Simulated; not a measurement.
# Computed properties of W

W:
```
W
1.0
   -1.58419     1.58419     1.58419
    1.58419    -1.58419     1.58419
    1.58419     1.58419    -1.58419
W
1
Cartesian
  0.00000   0.00000   0.00000
```

Space group Im-3m (No. 229), bcc (W type); conventional cell a = 3.168 Å, b = 3.168 Å, c = 3.168 Å, α = 90.00°, β = 90.00°, γ = 90.00°.

Method: r²SCAN (plane waves, PAW). The cell and atoms are relaxed at this level. Other levels are named where they apply.

**Cell and energy**

| Property | Value |
|---|---|
| Volume per atom | 15.90 Å³ |
| Density | 19.20 g/cm³ |

**Electronic structure**

| Property | Result |
|---|---|
| Electronic character | metallic (no gap) |
| Density of states at the Fermi level | 0.36 states/eV per atom (mean over ±0.08 eV) |
| Gap with spin–orbit coupling | none (metallic) |

**Mechanics**

| Property | Result |
|---|---|
| Bulk modulus (Birch–Murnaghan fit) | 3190 kbar |
| Pressure derivative B′ | 4.3 |
| Elastic constants (relaxed ions, GPa) | C11 = 555, C12 = 202, C44 = 151 |
| Mechanical stability | stable (all eigenvalues of C positive) |
| Hill bulk and shear moduli | 320 and 161 GPa |
| Young's modulus | 413 GPa |
| Poisson's ratio | 0.28 |
| Debye temperature from the elastic constants | 382 K |

Measured values beside these (the calculation is for a static lattice, so differences also hold thermal and zero-point effects unless the basis says static lattice):

| quantity | measured | r²SCAN | basis and source |
|---|---|---|---|
| a (Å) | 3.160 | 3.168 | static lattice; 0 K; static lattice: zero-point anharmonic expansion removed; as given in Daniel Mejia-Rodriguez, S. B. Trickey, Physical review. B. (2018), arXiv:1807.09216 |
| B₀ (GPa) | 312 | 319 | static lattice; 0 K; zero-point energy and finite temperature contributions removed; as given in Vázquez-Parga, Fernández-Martínez, Viñes, J. Chem. Theory Comput. (2023), doi:10.1021/acs.jctc.3c00612 |
| C11 (GPa) | 533 | 555 | 0 K or low temperature; 0 K; extrapolated to 0 K; zero-point effects included; as given in Rui Wang, Xiaoxiao Ma, Linfeng Zhang et al., Physical Review Materials (2022), arXiv:2209.12322 |
| C12 (GPa) | 205 | 202 | 0 K or low temperature; 0 K; extrapolated to 0 K; zero-point effects included; as given in Rui Wang, Xiaoxiao Ma, Linfeng Zhang et al., Physical Review Materials (2022), arXiv:2209.12322 |
| C44 (GPa) | 163 | 151 | 0 K or low temperature; 0 K; extrapolated to 0 K; zero-point effects included; as given in Rui Wang, Xiaoxiao Ma, Linfeng Zhang et al., Physical Review Materials (2022), arXiv:2209.12322 |

The r²SCAN relaxation kept the symmetry of its start. The run is not spin-polarised. As this level gives no gap, shear constants depend on the k-mesh and smearing (Fermi–Dirac, 0.1 eV here). Scalar-relativistic: spin–orbit coupling is off unless named, which matters more the heavier the elements.

Potentials: the later of the program's two PAW sets.
